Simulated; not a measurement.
SiOs in space group P2_13 (No. 198; Si on 4a, Os on 4a), the unnamed program at the PBEsol level (PAW), all energies at zero smearing, with the estimated change up to a 700 eV cutoff added, with one set of potentials and settings (totals compare only within such a set). Cell of 8 atoms (4 Si, 4 Os): -47493.473 eV.

```csv
element,reference phase,E (eV/atom)
Si,"Fd-3m, 2 atoms in the cell",-621.4920
Os,"P6_3/mmc, 2 atoms in the cell",-11251.0612
```

Formation energy per atom, worked out: (-47493.473 − 4×(-621.4920) − 4×(-11251.0612))/8 = -0.408 eV/atom (-39 kJ per mol of atoms), at 0 K, without zero-point energy or fitted corrections.

Measured, for comparison: ΔH_f (eV/atom) -0.41 [room temperature; 298 K; as given in Amanda Wang, Ryan Kingsbury, Matthew McDermott et al., Scientific Reports (2021), doi:10.1038/s41598-021-94550-5] against -0.41. The calculation is for a static lattice.

The workflow started from a Materials Project entry (that database holds measured and hypothetical structures alike); the Crystallography Open Database files this formula in space group No. 198, but the cells were not matched. Whether it is the stable phase at ambient conditions was not checked. The PBEsol relaxation kept the symmetry of its start; its stability against distortions is not shown here. No spin polarisation was allowed. The references are the lowest solids computed at this level, not always the standard phases. Spin–orbit coupling is left out wherever it is not named.

Potentials: the later of the program's two PAW sets.
